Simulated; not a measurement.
Cu3Au (Cu3Au type, Pm-3m) is relaxed with DFT-PBEsol with PAW potentials. What lattice parameters of the conventional cell result?

a = 3.713 Å.

Measured, for comparison: a (Å) 3.750 [temperature not stated; as given in Niraj K. Nepal, Santosh Adhikari, Jefferson E. Bates et al., Physical review. B. (2019), arXiv:1905.09348] against 3.713. The calculation is for a static lattice.

The cell was relaxed with PBEsol under the symmetry of its start. The run is not spin-polarised. Scalar-relativistic: spin–orbit coupling is off unless named, which matters more the heavier the elements.

Potentials: the later of the program's two PAW sets.
